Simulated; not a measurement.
Hematite (α-Fe2O3), treated with r²SCAN (plane waves, hard PAW).

Numerical settings: plane-wave cutoff 1060 eV, 10×10×10 k mesh, Fermi–Dirac smearing 0.05 eV, ferromagnetic start, spin-polarised with parallel moments.

Cell (relaxed at this level):

```
CELL_PARAMETERS angstrom
      4.82048    -2.54804    -0.01325
      4.82048     2.54804    -0.01325
      3.48519     0.00000     4.19323
ATOMIC_POSITIONS crystal
  Fe 0.35514 0.35514 0.35514
  Fe 0.14486 0.14486 0.14486
  Fe 0.64486 0.64486 0.64486
  Fe 0.85514 0.85514 0.85514
  O  0.55530 0.94470 0.25000
  O  0.25000 0.55530 0.94470
  O  0.94470 0.25000 0.55530
  O  0.44470 0.05530 0.75000
  O  0.75000 0.44470 0.05530
  O  0.05530 0.75000 0.44470
```

Problem. What does this level give, in the ferromagnetic order, for the magnetic moment (largest site, within a sphere) and band gap?

Solution. 
* **magnetic moment (largest site, within a sphere)**: 3.93 μB
* **band gap**: 0.35 eV (on the SCF k mesh)

Measured, for comparison: band gap 2.6 eV (temperature not stated, no zero-point or thermal correction, photoemission and inverse photoemission; as tabulated in Parkinson (2016), arXiv:1602.06774). Real hematite is antiferromagnetic, whereas this run is ferromagnetic, so the difference between the two gaps isn't the functional's miss.

Moments are spin moments.

Static lattice: no zero-point or thermal effects.

It cost roughly 60 core-minutes of CPU time.
